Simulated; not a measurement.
**CH2 (triplet): one geometry, many settings at scale of all distances = 2.019**

Aim: run CH2 (triplet) at one geometry under a spread of methods and options, and see what each costs and gives.

Method: the settings change from run to run; program: unnamed code, Gaussian basis.

7 further runs of the same task are left out: 4 that didn't finish, 3 set aside as unsound or not needed.

## Step 1: The geometry

The geometry derives from a PBE0/def2-TZVP stationary point (not a proven minimum). All distances are scaled together.

3 atoms, charge 0, spin multiplicity 3.

Atoms are counted from 1 here; the program's logs count them from 0.

No contacts short enough for the rule that draws bonds.

## Step 2: CASSCF(4,6)/cc-pVDZ

in.yaml reads:

```yaml
crystal:
  periodic: [false, false, false]
  atoms:
    - {symbol: C, position_ang: [0.000000, -0.120265, 0.000000]}
    - {symbol: H, position_ang: [0.000000, 0.716546, -2.011249]}
    - {symbol: H, position_ang: [0.000000, 0.716546, 2.011249]}
basis:
  gaussian: {orbitals: cc-pVDZ}
magnetization: {spin_polarized: false, initial_magnetization: 2}
correlation: {active_space: {window: {electrons: 4, orbitals: 6}}}
```

Run with:

```console
$ dft run in.yaml --threads 1 --pin off --events-out ev --progress --plain --max-ram 2393MiB
```

What it wrote:

```text
Functional definition: HF
  name "HF"
  cite "Fock, Z. Phys. 61, 126 (1930) doi:10.1007/BF01340294"
  parent pbe
  exchange = exact_x
  correlation = 0
219 factors; integrals over basis functions are off by at most 1.2e-3 eV
mean field evaluation 1: about -1049.3428 eV, gradient 9.1e0 eV
mean field evaluation 2: about -1049.3443 eV, gradient 9.1e0 eV
mean field evaluation 4: about -1050.0674 eV, gradient 1.2e0 eV
mean field evaluation 8: about -1050.1054 eV, gradient 1.6e-2 eV
mean field evaluation 16: about -1050.1054 eV, gradient 3.9e-5 eV
mean field evaluation 32: about -1049.3428 eV, gradient 9.1e0 eV
mean field evaluation 64: about -1049.7448 eV, gradient 5.5e-7 eV
mean field evaluation 96: about -1050.0763 eV, gradient 1.9e-1 eV
mean field evaluation 128: about -1050.6621 eV, gradient 5.9e-1 eV
mean field evaluation 160: about -1050.0669 eV, gradient 1.2e0 eV
mean field -1050.79249801 eV, -38.6159120492 hartree, gradient 2.1e-6 eV, S^2 2.000000; 16 other end points of the search recorded, 0 dependent functions left out
reference -1050.79249801 eV, -38.6159120492 hartree; 5, 3 occupied and 19, 21 virtual orbitals, 219 factors
state -1053.18473747 eV, -38.7038252277 hartree
Total energy: -1053.18473747 eV, -38.7038252277 hartree
```

Run time: 1.1 s. Hardware: 1 thread of Arm Neoverse V1, shared host.

From the report: 225 determinants; active occupations 1.54, 1.00, 1.00, 0.28, 0.17, 0.00.

## Step 3: MRCISD+Q(relaxed)(4,6)/def2-SVP

in.yaml reads:

```yaml
crystal:
  periodic: [false, false, false]
  atoms:
    - {symbol: C, position_ang: [0.000000, -0.120265, 0.000000]}
    - {symbol: H, position_ang: [0.000000, 0.716546, -2.011249]}
    - {symbol: H, position_ang: [0.000000, 0.716546, 2.011249]}
basis:
  gaussian: {orbitals: def2-SVP, fitting: {mean_field: def2-universal-jkfit}}
magnetization: {spin_polarized: false, initial_magnetization: 2}
hamiltonian: {pseudopotentials: {relativity: scalar}}
correlation: {method: fic_mrcisd_q_relaxed, electrons: outside_noble_gas, active_space: {window: {electrons: 4, orbitals: 6}, states: [{multiplicity: 3, weights: [1, 1, 1]}]}}
```

Same command.

What it wrote:

```text
Functional definition: HF
  name "HF"
  cite "Fock, Z. Phys. 61, 126 (1930) doi:10.1007/BF01340294"
  parent pbe
  exchange = exact_x
  correlation = 0
111 factors; integrals over basis functions are off by at most 5.8e-1 eV
mean field evaluation 1: about -1048.5896 eV, gradient 8.9e0 eV
mean field evaluation 2: about -1049.1166 eV, gradient 5.3e0 eV
mean field evaluation 4: about -1049.3181 eV, gradient 3.8e-1 eV
mean field evaluation 8: about -1049.3283 eV, gradient 5.0e-3 eV
mean field evaluation 16: about -1049.3283 eV, gradient 2.6e-7 eV
mean field evaluation 32: about -1049.3396 eV, gradient 2.8e-6 eV
mean field evaluation 64: about -1048.9645 eV, gradient 2.9e-3 eV
mean field evaluation 96: about -1049.3395 eV, gradient 3.2e-2 eV
mean field evaluation 128: about -1049.7708 eV, gradient 2.4e-1 eV
mean field evaluation 160: about -1049.3283 eV, gradient 1.4e-6 eV
mean field -1050.01200273 eV, -38.5872293765 hartree, gradient 1.8e-6 eV, S^2 2.000000; 18 other end points of the search recorded, 0 dependent functions left out
reference -1049.33961454 eV, -38.5625195664 hartree; 5, 3 occupied and 19, 21 virtual orbitals, 111 factors
state -1052.41624589 eV, -38.6755836832 hartree
state -1052.00406785 eV, -38.6604364194 hartree
state -1051.88784748 eV, -38.6561653997 hartree
contracted CI cycle   1: correlation 0.00000000 eV, 0.0000000000 hartree, residual 1.12e1 eV
contracted CI cycle   2: correlation -1.97399572 eV, -0.0725430048 hartree, residual 2.17e0 eV
contracted CI cycle   3: correlation -2.10452928 eV, -0.0773400244 hartree, residual 1.37e0 eV
contracted CI cycle   4: correlation -2.15059872 eV, -0.0790330451 hartree, residual 7.42e-1 eV
contracted CI cycle   5: correlation -2.16218057 eV, -0.0794586703 hartree, residual 3.69e-1 eV
contracted CI cycle   6: correlation -2.16572536 eV, -0.0795889391 hartree, residual 2.12e-1 eV
contracted CI cycle   7: correlation -2.16745193 eV, -0.0796523894 hartree, residual 1.69e-1 eV
contracted CI cycle   8: correlation -2.16829757 eV, -0.0796834659 hartree, residual 8.71e-2 eV
contracted CI cycle   9: correlation -2.16848157 eV, -0.0796902280 hartree, residual 3.73e-2 eV
contracted CI cycle  10: correlation -2.16853007 eV, -0.0796920103 hartree, residual 2.58e-2 eV
contracted CI cycle  11: correlation -2.16856040 eV, -0.0796931247 hartree, residual 2.03e-2 eV
contracted CI cycle  12: correlation -2.16857568 eV, -0.0796936864 hartree, residual 1.43e-2 eV
contracted CI cycle  13: correlation -2.16858061 eV, -0.0796938676 hartree, residual 7.18e-3 eV
contracted CI cycle  14: correlation -2.16858161 eV, -0.0796939041 hartree, residual 3.29e-3 eV
contracted CI cycle  15: correlation -2.16858183 eV, -0.0796939123 hartree, residual 1.30e-3 eV
contracted CI cycle  16: correlation -2.16858187 eV, -0.0796939138 hartree, residual 5.64e-4 eV
state -1052.41624589 eV, -38.6755836832 hartree; corrected -1054.72351123 eV, -38.7603741206 hartree
contracted CI cycle   1: correlation 0.00000000 eV, 0.0000000000 hartree, residual 1.12e1 eV
contracted CI cycle   2: correlation -2.01567485 eV, -0.0740746844 hartree, residual 2.32e0 eV
contracted CI cycle   3: correlation -2.15659216 eV, -0.0792533000 hartree, residual 1.28e0 eV
contracted CI cycle   4: correlation -2.19390640 eV, -0.0806245730 hartree, residual 4.85e-1 eV
contracted CI cycle   5: correlation -2.19859274 eV, -0.0807967931 hartree, residual 1.52e-1 eV
contracted CI cycle   6: correlation -2.19907807 eV, -0.0808146285 hartree, residual 5.91e-2 eV
contracted CI cycle   7: correlation -2.19916580 eV, -0.0808178524 hartree, residual 2.19e-2 eV
contracted CI cycle   8: correlation -2.19918104 eV, -0.0808184126 hartree, residual 1.00e-2 eV
contracted CI cycle   9: correlation -2.19918376 eV, -0.0808185125 hartree, residual 4.86e-3 eV
contracted CI cycle  10: correlation -2.19918468 eV, -0.0808185465 hartree, residual 2.78e-3 eV
contracted CI cycle  11: correlation -2.19918490 eV, -0.0808185544 hartree, residual 1.20e-3 eV
state -1052.00406785 eV, -38.6604364194 hartree; corrected -1054.31881338 eV, -38.7455017488 hartree
contracted CI cycle   1: correlation -0.00000000 eV, -0.0000000000 hartree, residual 1.11e1 eV
contracted CI cycle   2: correlation -1.94183056 eV, -0.0713609568 hartree, residual 2.05e0 eV
contracted CI cycle   3: correlation -2.05612959 eV, -0.0755613686 hartree, residual 1.11e0 eV
contracted CI cycle   4: correlation -2.08281081 eV, -0.0765418854 hartree, residual 5.14e-1 eV
contracted CI cycle   5: correlation -2.08740170 eV, -0.0767105976 hartree, residual 2.25e-1 eV
contracted CI cycle   6: correlation -2.08834696 eV, -0.0767453352 hartree, residual 7.35e-2 eV
contracted CI cycle   7: correlation -2.08845022 eV, -0.0767491299 hartree, residual 3.35e-2 eV
contracted CI cycle   8: correlation -2.08848473 eV, -0.0767503983 hartree, residual 1.91e-2 eV
contracted CI cycle   9: correlation -2.08850379 eV, -0.0767510988 hartree, residual 1.86e-2 eV
contracted CI cycle  10: correlation -2.08851946 eV, -0.0767516747 hartree, residual 1.58e-2 eV
contracted CI cycle  11: correlation -2.08852657 eV, -0.0767519356 hartree, residual 6.91e-3 eV
contracted CI cycle  12: correlation -2.08852759 eV, -0.0767519731 hartree, residual 2.44e-3 eV
contracted CI cycle  13: correlation -2.08852773 eV, -0.0767519784 hartree, residual 9.98e-4 eV
state -1051.88784748 eV, -38.6561653997 hartree; corrected -1054.07503909 eV, -38.7365432087 hartree
Total energy: -1054.37245457 eV, -38.7474730260 hartree
Relativity: scalar
```

Run time: 2.8 s. Hardware: 1 thread of Arm Neoverse V1, shared host.

From the report: 56 determinants; active occupations (of the averaged states) 1.35, 1.11, 0.67, 0.52, 0.35, 0.00.

## Step 4: CCSDT(Q)/B on UHF/cc-pVDZ

in.yaml reads:

```yaml
crystal:
  periodic: [false, false, false]
  atoms:
    - {symbol: C, position_ang: [0.000000, -0.120265, 0.000000]}
    - {symbol: H, position_ang: [0.000000, 0.716546, -2.011249]}
    - {symbol: H, position_ang: [0.000000, 0.716546, 2.011249]}
basis:
  gaussian: {orbitals: cc-pVDZ}
magnetization: {spin_polarized: true, initial_magnetization: 2}
correlation: {method: ccsdt_q_b, electrons: valence}
```

Launched as before.

What it wrote, shortened:

```text
Functional definition: HF
  name "HF"
  cite "Fock, Z. Phys. 61, 126 (1930) doi:10.1007/BF01340294"
  parent pbe
[...]
401 factors; integrals over basis functions are off by at most 9.0e-8 eV
[...]
mean field -1052.74320971 eV, -38.6875993817 hartree, gradient 3.7e-6 eV, S^2 2.931536; 26 other end points of the search recorded, 0 dependent functions left out
determinant -1052.74320971 eV, -38.6875993817 hartree, with singles and doubles -1054.99922933 eV, -38.7705065737 hartree
determinant -1052.28677480 eV, -38.6708257082 hartree, with singles and doubles -1054.98861693 eV, -38.7701165753 hartree
determinant -1052.24546845 eV, -38.6693077281 hartree, with singles and doubles -1054.58674301 eV, -38.7553479812 hartree
determinant -1052.15803767 eV, -38.6660947059 hartree, with singles and doubles -1054.29595002 eV, -38.7446615359 hartree
[...]
determinant -1052.28677480 eV, -38.6708257082 hartree, with singles and doubles -1055.11199677 eV, -38.7746507006 hartree
determinant -1052.24546845 eV, -38.6693077281 hartree, with singles and doubles -1054.72664941 eV, -38.7604894462 hartree
determinant -1052.10432537 eV, -38.6641208153 hartree, with singles and doubles -1054.77985345 eV, -38.7624446587 hartree
determinant -1050.65273182 eV, -38.6107757363 hartree, with singles and doubles -1054.76664276 eV, -38.7619591750 hartree
1 core orbitals not correlated: weight in the atoms' cores, before any rotation towards them, 1.000 or more for the frozen orbitals, at most 0.000 for the correlated occupied ones
reference -1052.28677480 eV, -38.6708257082 hartree; 4, 2 occupied and 19, 21 virtual orbitals, 401 factors
second order -1.54617187 eV of doubles, -0.00000000 eV of singles
cycle   1  -1.98223854 eV  change   -4.4e-1 eV  update   6.7e-2
[...]
cycle   2  -3.21297765 eV  change   -6.9e-8 eV  update   5.6e-8
perturbative correction -0.04025794 eV, -0.0014794520 hartree
Total energy: -1055.54001039 eV, -38.7903799111 hartree
```

Wall time 15 s (1 thread of Arm Neoverse V1, shared host).

From the report: ⟨S²⟩ of the determinant 2.744 (pure triplet: 2.00); correlation -3.2532 eV; T1 0.151; largest double amplitude 0.35. The determinant is far from a pure spin state, so its energy mixes those of several spin states (harmless only where they are near-degenerate, as at dissociation).

## Step 5: BCCD on ROHF/cc-pVTZ

in.yaml reads:

```yaml
crystal:
  periodic: [false, false, false]
  atoms:
    - {symbol: C, position_ang: [0.000000, -0.120265, 0.000000]}
    - {symbol: H, position_ang: [0.000000, 0.716546, -2.011249]}
    - {symbol: H, position_ang: [0.000000, 0.716546, 2.011249]}
basis:
  gaussian: {orbitals: cc-pVTZ}
magnetization: {spin_polarized: false, initial_magnetization: 2}
correlation: {method: bccd, electrons: outside_noble_gas}
accuracy: high
```

The command is unchanged.

What it wrote, shortened:

```text
Functional definition: HF
  name "HF"
  cite "Fock, Z. Phys. 61, 126 (1930) doi:10.1007/BF01340294"
  parent pbe
[...]
790 factors; integrals over basis functions are off by at most 2.9e-9 eV
[...]
mean field -1050.98071815 eV, -38.6228290116 hartree, gradient 2.2e-8 eV, S^2 2.000000; 21 other end points of the search recorded, 0 dependent functions left out
[...]
determinant -1050.98071815 eV, -38.6228290116 hartree, with singles and doubles -1055.79147662 eV, -38.7996211246 hartree
determinant -1050.71204717 eV, -38.6129555352 hartree, with singles and doubles -1055.44631084 eV, -38.7869365160 hartree
determinant -1050.31078600 eV, -38.5982094592 hartree, with singles and doubles -1053.69509417 eV, -38.7225804905 hartree
determinant -1050.29177194 eV, -38.5975107054 hartree, with singles and doubles -1055.66532593 eV, -38.7949851724 hartree
[...]
determinant -1049.77235433 eV, -38.5784224605 hartree, with singles and doubles -1055.65805499 eV, -38.7947179703 hartree
determinant -1049.77235433 eV, -38.5784224605 hartree, with singles and doubles -1055.70430480 eV, -38.7964176195 hartree
unrestricted determinant -1052.91341688 eV, -38.6938543799 hartree, S^2 2.9359
1 core orbitals not correlated: weight in the atoms' cores, before any rotation towards them, 1.000 or more for the frozen orbitals, at most 0.000 for the correlated occupied ones
reference -1050.29177194 eV, -38.5975107054 hartree; 4, 2 occupied and 53, 55 virtual orbitals, 790 factors
second order -3.71890894 eV of doubles, -0.32216602 eV of singles
cycle   1  -5.34172128 eV  change    2.1e-2 eV  update   5.1e-2
[...]
cycle  42  -5.34247675 eV  change   6.5e-10 eV  update  4.1e-10
WARN: the results are in doubt because among natural orbitals full CI differs from the method by -0.315 eV
Total energy: -1055.63424869 eV, -38.7938431046 hartree
In doubt: among natural orbitals full CI differs from the method by -0.315 eV
```

It took 25 s on 1 thread of Arm Neoverse V1, shared host; peak memory 0.31 GiB.

From the report: correlation -5.3425 eV; largest double amplitude 0.21. The program marks this result as in doubt; its last lines say why.

## Step 6: CCSD(T) on UHF/x2c-TZVPPall

in.yaml reads:

```yaml
crystal:
  periodic: [false, false, false]
  atoms:
    - {symbol: C, position_ang: [0.000000, -0.120265, 0.000000]}
    - {symbol: H, position_ang: [0.000000, 0.716546, -2.011249]}
    - {symbol: H, position_ang: [0.000000, 0.716546, 2.011249]}
basis:
  gaussian: {orbitals: x2c-TZVPPall}
magnetization: {spin_polarized: true, initial_magnetization: 2}
correlation: {method: ccsd_t, electrons: outside_noble_gas}
accuracy: high
```

Launched as before.

What it wrote, shortened:

```text
Functional definition: HF
  name "HF"
  cite "Fock, Z. Phys. 61, 126 (1930) doi:10.1007/BF01340294"
  parent pbe
[...]
808 factors; integrals over basis functions are off by at most 3.1e-9 eV
[...]
mean field -1053.34427159 eV, -38.7096879984 hartree, gradient 2.2e-8 eV, S^2 2.936317; 30 other end points of the search recorded, 0 dependent functions left out
determinant -1053.34427159 eV, -38.7096879984 hartree, with singles and doubles -1056.08299955 eV, -38.8103343946 hartree
determinant -1052.91942199 eV, -38.6940750639 hartree, with singles and doubles -1056.08035808 eV, -38.8102373226 hartree
determinant -1052.84472008 eV, -38.6913298193 hartree, with singles and doubles -1055.66385048 eV, -38.7949309504 hartree
determinant -1052.76377867 eV, -38.6883552773 hartree, with singles and doubles -1055.37904368 eV, -38.7844644938 hartree
[...]
determinant -1052.84472008 eV, -38.6913298193 hartree, with singles and doubles -1055.74708344 eV, -38.7979897052 hartree
determinant -1052.73621401 eV, -38.6873422947 hartree, with singles and doubles -1055.83242446 eV, -38.8011259302 hartree
determinant -1051.28514264 eV, -38.6340164055 hartree, with singles and doubles -1055.80580851 eV, -38.8001478117 hartree
1 core orbitals not correlated: weight in the atoms' cores, before any rotation towards them, 1.000 or more for the frozen orbitals, at most 0.000 for the correlated occupied ones
reference -1052.91942199 eV, -38.6940750639 hartree; 4, 2 occupied and 54, 56 virtual orbitals, 808 factors
second order -2.00577998 eV of doubles, -0.00000000 eV of singles
cycle   1  -3.24935960 eV  change    1.4e-6 eV  update   3.2e-6
[...]
cycle  28  -3.24935864 eV  change   1.6e-10 eV  update  9.9e-11
perturbative correction -0.29097977 eV, -0.0106933092 hartree
Total energy: -1056.45976041 eV, -38.8241801008 hartree
Relativity: scalar
```

Wall time 28 s (1 thread of Arm Neoverse V1, shared host); peak memory 0.27 GiB.

From the report: ⟨S²⟩ of the determinant 2.752 (pure triplet: 2.00); correlation -3.5403 eV; T1 0.104; largest double amplitude 0.21. The determinant is far from a pure spin state, so its energy mixes those of several spin states (harmless only where they are near-degenerate, as at dissociation).

## Step 7: All runs side by side

Where basis and cores are those of an earlier FCI/cc-pVDZ run (-1055.5088 eV), and the state is the same kind, the miss against it is given. † marks a result that the program doubts.

| level | correlated | functions | energy (eV) | from FCI (meV) | time |
| --- | --- | --- | --- | --- | --- |
| CASSCF(4,6)/cc-pVDZ |  | 24 | -1053.1847 | 2324.0 | 1.1 s |
| MRCISD+Q(relaxed)(4,6)/def2-SVP (mean of several states, relativity set) | outside noble gas | 24 | -1054.3725 |  | 2.8 s |
| CCSDT(Q)/B on UHF/cc-pVDZ | valence | 24 | -1055.5400 | -31.2 | 15 s |
| BCCD on ROHF/cc-pVTZ † | outside noble gas | 58 | -1055.6342 |  | 25 s |
| CCSD(T) on UHF/x2c-TZVPPall | outside noble gas | 59 | -1056.4598 |  | 28 s |

## Step 8: Outcome

| quantity | value |
| --- | --- |
| runs | 5 |
| quickest | CASSCF(4,6)/cc-pVDZ, 1.1 s |
| slowest | CCSD(T) on UHF/x2c-TZVPPall, 28 s |

**Reading.** Total energies in different bases, with other cores or another treatment of relativity can't be set against each other. CCSD(T) on UHF/x2c-TZVPPall took 24 times as long as CASSCF(4,6)/cc-pVDZ; the jobs differ in more than the method. Hartree-Fock, CASSCF and CASCI lack dynamic correlation by design.
